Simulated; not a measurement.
According to plane-wave PAW LDA, KI in the rock salt structure (Fm-3m) relaxes to a = 6.817 Å. K has 6 nearest neighbours from 3.41 Å (octahedral); I has 6 nearest neighbours from 3.41 Å (octahedral). Against the elements it lies at -1.49 eV/atom, with no fitted shifts.

The Kohn–Sham gap is 3.87 eV (direct). The valence maximum lies at Γ and the conduction minimum at Γ. Electrons at the band edge weigh 0.30 mₑ (isotropic).

The bulk modulus is 16.0 GPa. The relaxed-ion elastic constants in GPa are C11 = 40.4, C12 = 3.9, C44 = 3.6. The elastic constants imply a Debye temperature near 142 K. Perturbation theory gives ε∞ = 3.12. Letting the ions move raises it to ε0 = 5.05. Born charges are K +1.11, I -1.11 e. The phonon dispersion is stable (no imaginary branch). Without the LO–TO term the highest mode at Γ lies at 115 cm⁻¹.

Measured, for comparison: gap (eV) 6.10 [temperature not stated; as given in arXiv:cond-mat/9809176] against 3.87 (no spin–orbit coupling); B₀ (GPa) 12.7 [0 K or low temperature; 4 K; as given in Klaus Doll, Hermann Stoll, Physical review. B, Condensed matter (1998), arXiv:cond-mat/9801031] against 16.0; ε∞ 2.65 [room temperature; 297 K; as given in H. H. Li, Journal of Physical and Chemical Reference Data (1976), doi:10.1063/1.555536] against 3.12. The calculation is for a static lattice.

The cell was relaxed with LDA under the symmetry of its start. The references are the lowest solids computed at this level, not always the standard phases. Scalar-relativistic: spin–orbit coupling is off unless named, which matters more the heavier the elements.

Potentials: the later of the program's two PAW sets.
